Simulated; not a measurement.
Where the default PAW files enter, the runs use the earlier of the program's two default sets.

## Fe: ordering temperature by several functionals

Consider the following.

```xyz
1
Lattice="-1.4315 1.4315 1.4315 1.4315 -1.4315 1.4315 1.4315 1.4315 -1.4315" Properties=species:S:1:pos:R:3 pbc="T T T"
Fe     0.0000     0.0000     0.0000
```

All levels run on one cell, taken as given; the pressures of the states tabled below differ: LDA -22, PBE -6, PBEsol -14 GPa.

All runs by the program (plane waves, PAW, no spin-orbit coupling). Each level starts from the same collinear signs and may move once to an order that its couplings favour. T is the Tyablikov value of a classical Heisenberg model on couplings at constrained moments; it is listed only where the order reached is stable and of the measured type (ferro-, ferri- or compensated antiferromagnetic; the pattern itself was not checked), and not for crystals whose measured order is non-collinear or of long period.

```json
[
 {"level": "LDA", "largest site moment (μB, in a sphere of 0.41 times the shortest bond)": "2.22", "state reached": "ferromagnetic, metal", "T (K)": "680", "rough cost of the first couplings against PBE (one kind of shared host)": "within a factor of 2"},
 {"level": "PBE", "largest site moment (μB, in a sphere of 0.41 times the shortest bond)": "…", "state reached": "ferromagnetic, metal", "T (K)": "…", "rough cost of the first couplings against PBE (one kind of shared host)": "1"},
 {"level": "PBEsol", "largest site moment (μB, in a sphere of 0.41 times the shortest bond)": "2.27", "state reached": "ferromagnetic, metal", "T (K)": "650", "rough cost of the first couplings against PBE (one kind of shared host)": "within a factor of 2"}
]
```

Q: Some entries are withheld; supply them.

A: 
- PBE, largest site moment (μB, in a sphere of 0.41 times the shortest bond): 2.28
- PBE, T (K): 660

Q: How do these compare with the measured Curie temperature?

A: Measured: 1043 K (measured; Marian Arale Brännvall, Gabriel Persson, Luis Casillas-Trujillo et al., Physical Review Materials (2024), arXiv:2406.02084). LDA gives 0.65 times that; PBE gives 0.64 times that; PBEsol gives 0.63 times that. Classical moments lower the value against quantum spins, most for small spins.

The program is a quantum-chemistry and plane-wave code.
